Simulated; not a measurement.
# MgMeF (CH3FMg): single points with varied inputs

How do the results and run time of MgMeF (CH3FMg) respond when the settings are drawn wide?

Program: an electronic-structure code, Gaussian basis. Level of theory: the settings change from run to run. These are calculated values, not measurements.

## (1) The relaxed structure

An earlier PBE-D4 in a triple-zeta def2 set relaxation fixed the geometry.

6 atoms, charge 0, spin multiplicity 1.

Atoms are counted from 1 here; the program's logs count them from 0.

Bond lengths: Mg1–C2 2.081 Å, Mg1–F6 1.778 Å, C2–H3 1.101 Å, C2–H4 1.101 Å, C2–H5 1.101 Å. Angles: C2–Mg1–F6 180.0°, Mg1–C2–H3 111.3°, Mg1–C2–H4 111.3°, Mg1–C2–H5 111.3°, H3–C2–H4 107.6°, H3–C2–H5 107.6°, H4–C2–H5 107.6°.

## (2) CCSD/6-31++G**

Set apart from the defaults: the search for lower states set to off.

Contents of in.yaml:

```yaml
crystal:
  periodic: [false, false, false]
  atoms:
    - {symbol: Mg, position_ang: [-0.006554, 0.003262, -1.290379]}
    - {symbol: C, position_ang: [0.003725, -0.001993, 0.790405]}
    - {symbol: H, position_ang: [-0.434026, 0.923481, 1.194137]}
    - {symbol: H, position_ang: [1.028045, -0.085340, 1.184059]}
    - {symbol: H, position_ang: [-0.576661, -0.847148, 1.190393]}
    - {symbol: F, position_ang: [-0.014529, 0.007749, -3.068605]}
basis:
  gaussian: {orbitals: "6-31++G**"}
hamiltonian: {xc: {name: HF}}
correlation: {method: ccsd}
scf: {lower_state_search: off}
```

Command:

```console
dft run in.yaml --threads 4 --pin off --events-out ev --progress --plain --max-ram 3916MiB
```

Log:

```text
Functional definition: HF
  name "HF"
  cite "Fock, Z. Phys. 61, 126 (1930) doi:10.1007/BF01340294"
  parent pbe
  exchange = exact_x
  correlation = 0
these checks for a lower state are left out or cut short: stability, starts, cluster_reference, orbital_swaps, neighbouring_geometries, increment
670 factors; integrals over basis functions are off by at most 6.7e-4 eV
mean field evaluation 1: about -9213.4589 eV, gradient 4.2e1 eV
mean field evaluation 2: about -9213.4905 eV, gradient 4.2e1 eV
mean field evaluation 4: about -9216.9018 eV, gradient 2.4e0 eV
mean field evaluation 8: about -9216.9245 eV, gradient 3.5e-4 eV
mean field -9216.92453276 eV, -338.7157291232 hartree, gradient 2.3e-6 eV, S^2 0.000000; 0 other end points of the search recorded, 0 dependent functions left out
3 core orbitals not correlated: weight in the atoms' cores, before any rotation towards them, 1.000 or more for the frozen orbitals, at most 0.000 for the correlated occupied ones
reference -9216.92453276 eV, -338.7157291232 hartree; 12, 12 occupied and 64, 64 virtual orbitals, 670 factors
second order -10.27448704 eV of doubles, -0.00000000 eV of singles
cycle   1  -10.40347472 eV  change   -1.3e-1 eV  update   9.0e-2
cycle   2  -10.65946123 eV  change   -2.6e-1 eV  update   2.7e-2
cycle   3  -10.73810798 eV  change   -7.9e-2 eV  update   1.5e-2
cycle   4  -10.74108050 eV  change   -3.0e-3 eV  update   3.8e-3
cycle   5  -10.73847551 eV  change    2.6e-3 eV  update   1.7e-3
cycle   6  -10.73836109 eV  change    1.1e-4 eV  update   5.5e-4
cycle   7  -10.73836986 eV  change   -8.8e-6 eV  update   2.0e-4
cycle   8  -10.73834238 eV  change    2.7e-5 eV  update   7.4e-5
cycle   9  -10.73834661 eV  change   -4.2e-6 eV  update   3.1e-5
cycle  10  -10.73835674 eV  change   -1.0e-5 eV  update   1.2e-5
Total energy: -9227.66288950 eV, -339.1103564545 hartree
Checks for a lower state left out: stability, starts, cluster_reference, orbital_swaps, neighbouring_geometries, increment
```

Run time: 0.9 s. Hardware: 4 threads of Arm Neoverse V1, shared host.

T1 0.013.

## (3) BCCD(T)/aug-cc-pVDZ

Options: charge -1, multiplicity 2, atoms shaken by 0.03 Å, correlated electrons set to outside_noble_gas, the search for lower states set to light.

Contents of in.yaml:

```yaml
crystal:
  periodic: [false, false, false]
  atoms:
    - {symbol: Mg, position_ang: [-0.005867, -0.028458, -1.273523]}
    - {symbol: C, position_ang: [0.034629, 0.021787, 0.763587]}
    - {symbol: H, position_ang: [-0.428278, 0.919801, 1.231012]}
    - {symbol: H, position_ang: [1.040349, -0.080350, 1.209069]}
    - {symbol: H, position_ang: [-0.569031, -0.850581, 1.189809]}
    - {symbol: F, position_ang: [0.012998, -0.044224, -3.087723]}
basis:
  gaussian: {orbitals: aug-cc-pVDZ}
total_charge: -1
magnetization: {spin_polarized: true, initial_magnetization: 1}
hamiltonian: {xc: {name: HF}}
correlation: {method: bccd_t, electrons: outside_noble_gas}
scf: {lower_state_search: light}
```

The command is unchanged.

Log:

```text
Functional definition: HF
  name "HF"
  cite "Fock, Z. Phys. 61, 126 (1930) doi:10.1007/BF01340294"
  parent pbe
  exchange = exact_x
  correlation = 0
961 factors; integrals over basis functions are off by at most 8.4e-4 eV
mean field evaluation 1: about -9215.5445 eV, gradient 1.3e1 eV
mean field evaluation 2: about -9215.5664 eV, gradient 1.3e1 eV
mean field evaluation 4: about -9217.0184 eV, gradient 2.1e0 eV
mean field evaluation 8: about -9217.1373 eV, gradient 3.8e-1 eV
mean field evaluation 16: about -9217.1503 eV, gradient 1.7e-3 eV
mean field evaluation 32: about -9217.0795 eV, gradient 7.4e-1 eV
mean field evaluation 64: about -9217.1503 eV, gradient 3.7e-5 eV
mean field evaluation 96: about -9216.9884 eV, gradient 9.5e-1 eV
mean field evaluation 128: about -9217.1848 eV, gradient 1.4e-1 eV
mean field evaluation 160: about -9216.8613 eV, gradient 4.2e-2 eV
mean field evaluation 192: about -9216.8466 eV, gradient 5.6e-1 eV
mean field evaluation 224: about -9216.6293 eV, gradient 2.5e-1 eV
mean field evaluation 256: about -9215.7780 eV, gradient 9.7e-1 eV
mean field evaluation 288: about -9215.5051 eV, gradient 4.8e-2 eV
mean field evaluation 320: about -9215.4870 eV, gradient 5.9e-1 eV
mean field evaluation 352: about -9215.5030 eV, gradient 2.1e-4 eV
a density is far from that of the atoms, so the factors are made again for it
967 factors; integrals over basis functions are off by at most 8.4e-4 eV
mean field evaluation 384: about -9216.7531 eV, gradient 4.6e0 eV
mean field evaluation 416: about -9217.1503 eV, gradient 5.5e-5 eV
mean field evaluation 448: about -9217.1442 eV, gradient 1.5e-1 eV
mean field evaluation 480: about -9217.1307 eV, gradient 2.3e0 eV
mean field evaluation 512: about -9216.8596 eV, gradient 1.1e-1 eV
mean field evaluation 544: about -9216.8613 eV, gradient 4.7e-3 eV
mean field evaluation 576: about -9216.8545 eV, gradient 1.4e-3 eV
mean field evaluation 608: about -9216.6266 eV, gradient 1.8e-4 eV
mean field evaluation 640: about -9215.5049 eV, gradient 7.3e-2 eV
mean field evaluation 672: about -9215.4828 eV, gradient 6.9e-1 eV
mean field evaluation 704: about -9216.6266 eV, gradient 1.8e-4 eV
mean field -9217.15026587 eV, -338.7240246620 hartree, gradient 2.1e-6 eV, S^2 0.750697; 18 other end points of the search recorded, 0 dependent functions left out
determinant -9217.15026587 eV, -338.7240246620 hartree, with singles and doubles -9228.99519822 eV, -339.1593178968 hartree
determinant -9216.86134657 eV, -338.7134070735 hartree, with singles and doubles -9228.54327644 eV, -339.1427100778 hartree
determinant -9216.85448699 eV, -338.7131549886 hartree, with singles and doubles -9228.52910885 eV, -339.1421894286 hartree
determinant -9216.62662639 eV, -338.7047812661 hartree, with singles and doubles -9228.31911383 eV, -339.1344722540 hartree
determinant -9215.58385819 eV, -338.6664602414 hartree, with singles and doubles -9227.39984186 eV, -339.1006896322 hartree
determinant -9215.50303258 eV, -338.6634899549 hartree, with singles and doubles -9227.22453227 eV, -339.0942471236 hartree
determinant -9217.15026587 eV, -338.7240246620 hartree, with singles and doubles -9228.99603621 eV, -339.1593486924 hartree
determinant -9216.86134657 eV, -338.7134070735 hartree, with singles and doubles -9228.53648251 eV, -339.1424604055 hartree
determinant -9217.15026587 eV, -338.7240246620 hartree, with singles and doubles -9228.99779695 eV, -339.1594133985 hartree
determinant -9216.86134657 eV, -338.7134070735 hartree, with singles and doubles -9228.53666228 eV, -339.1424670121 hartree
determinant -9216.85448699 eV, -338.7131549886 hartree, with singles and doubles -9228.52905714 eV, -339.1421875284 hartree
7 core orbitals not correlated: weight in the atoms' cores, before any rotation towards them, 0.999 or more for the frozen orbitals, at most 0.001 for the correlated occupied ones
reference -9217.15026587 eV, -338.7240246620 hartree; 9, 8 occupied and 84, 85 virtual orbitals, 967 factors
second order -11.28367353 eV of doubles, -0.00000000 eV of singles
cycle   1  -11.81163415 eV  change    3.6e-2 eV  update   1.4e-2
cycle   2  -11.81128468 eV  change    3.5e-4 eV  update   4.5e-3
cycle   3  -11.81349331 eV  change   -2.2e-3 eV  update   1.6e-3
cycle   4  -11.81200058 eV  change    1.5e-3 eV  update   6.2e-4
cycle   5  -11.81211512 eV  change   -1.1e-4 eV  update   3.9e-4
cycle   6  -11.81225628 eV  change   -1.4e-4 eV  update   2.3e-4
cycle   7  -11.81218919 eV  change    6.7e-5 eV  update   1.4e-4
cycle   8  -11.81215676 eV  change    3.2e-5 eV  update   8.6e-5
cycle   9  -11.81217862 eV  change   -2.2e-5 eV  update   4.8e-5
cycle  10  -11.81218678 eV  change   -8.2e-6 eV  update   2.6e-5
cycle  11  -11.81218182 eV  change    5.0e-6 eV  update   1.1e-5
perturbative correction -0.38988537 eV, -0.0143280230 hartree
Total energy: -9229.35233306 eV, -339.1724423603 hartree
```

It took 73 s on 4 threads of Arm Neoverse V1, shared host; peak memory 0.99 GiB.

⟨S²⟩ 0.751.

## (4) LC-wPBE/pcseg-2

Contents of in.yaml:

```yaml
crystal:
  periodic: [false, false, false]
  atoms:
    - {symbol: Mg, position_ang: [-0.006554, 0.003262, -1.290379]}
    - {symbol: C, position_ang: [0.003725, -0.001993, 0.790405]}
    - {symbol: H, position_ang: [-0.434026, 0.923481, 1.194137]}
    - {symbol: H, position_ang: [1.028045, -0.085340, 1.184059]}
    - {symbol: H, position_ang: [-0.576661, -0.847148, 1.190393]}
    - {symbol: F, position_ang: [-0.014529, 0.007749, -3.068605]}
basis:
  gaussian: {orbitals: pcseg-2}
hamiltonian: {xc: {name: LC-wPBE}}
scf: {omitted_lower_state_checks: [starts]}
output: {forces: true}
```

The command is unchanged.

Log:

```text
Functional definition: LC-wPBE
  name "LC-wPBE"
  cite "Vydrov & Scuseria, J. Chem. Phys. 125, 234109 (2006) doi:10.1063/1.2409292"
  cite "Heyd & Scuseria, J. Chem. Phys. 120, 7274 (2004) doi:10.1063/1.1668634"
  cite "Ernzerhof & Perdew, J. Chem. Phys. 109, 3313 (1998) doi:10.1063/1.476928"
  cite "Perdew, Burke & Ernzerhof, Phys. Rev. Lett. 77, 3865 (1996) doi:10.1103/PhysRevLett.77.3865"
  parent pbe
  parameter omega = 0.4/bohr
  exchange = pbe_x_sr(omega) + exact_x_lr(omega)
  correlation = pbe_c
these checks for a lower state are left out or cut short: starts
688 factors; their error is unknown
241 factors; integrals over basis functions are off by at most 4.0e-5 eV
mean field evaluation 1: about -9241.1017 eV, gradient 5.6e1 eV
mean field evaluation 2: about -9240.8787 eV, gradient 6.3e1 eV
mean field evaluation 4: about -9246.6920 eV, gradient 1.6e0 eV
mean field evaluation 8: about -9246.7010 eV, gradient 5.5e-2 eV
mean field evaluation 16: about -9246.6730 eV, gradient 7.0e-5 eV
mean field -9246.67301770 eV, -339.8089657802 hartree, gradient 7.0e-5 eV, S^2 0.000000; 0 other end points of the search recorded, 0 dependent functions left out
the calculation of the forces begins
reference -9246.67301770 eV, -339.8089657805 hartree; 15, 15 occupied and 106, 106 virtual orbitals, 688 factors
Total energy: -9246.67301770 eV, -339.8089657805 hartree
Atom 0 at    -0.006554     0.003262    -1.290379 Å, force     0.000345     0.000001     0.000720 eV/Å
Atom 1 at     0.003725    -0.001993     0.790405 Å, force     0.000008     0.000076    -0.019582 eV/Å
Atom 2 at    -0.434026     0.923481     1.194137 Å, force     0.127444    -0.269087    -0.073995 eV/Å
Atom 3 at     1.028045    -0.085340     1.184059 Å, force    -0.297553     0.024112    -0.070858 eV/Å
Atom 4 at    -0.576661    -0.847148     1.190393 Å, force     0.168889     0.245497    -0.072921 eV/Å
Atom 5 at    -0.014529     0.007749    -3.068605 Å, force     0.000868    -0.000600     0.236635 eV/Å
Dipole moment:     0.001484    -0.001008     0.399745 e Å
Checks for a lower state left out: starts
```

It took 0.9 s on 4 threads of Arm Neoverse V1, shared host.

Largest force 0.307 eV/Å, dipole 1.92 D.

## (5) The runs in one table

| level | charge | multiplicity | geometry | functions | energy (eV) | time |
| --- | --- | --- | --- | --- | --- | --- |
| CCSD/6-31++G** | 0 | 1 | relaxed | 79 | -9227.663 | 0.9 s |
| BCCD(T)/aug-cc-pVDZ | -1 | 2 | shaken | 100 | -9229.352 | 73 s |
| LC-wPBE/pcseg-2 | 0 | 1 | relaxed | 121 | -9246.673 | 0.9 s |

## (6) Outcome

| quantity | value |
| --- | --- |
| runs | 3 |
| quickest | CCSD/6-31++G**, 0.9 s |
| slowest | BCCD(T)/aug-cc-pVDZ, 73 s |
| spread of total energies, same state and geometry | 19.0 eV |

BCCD(T)/aug-cc-pVDZ took 81 times as long as CCSD/6-31++G**. The jobs differ in tasks and options as well as level. The totals spread over 19 eV; they can't be compared across methods or bases. At the PBE-D4/def2-TZVP geometry and in the same state, the sound runs without point charges leave forces up to 0.31 eV/Å (LC-wPBE/pcseg-2).
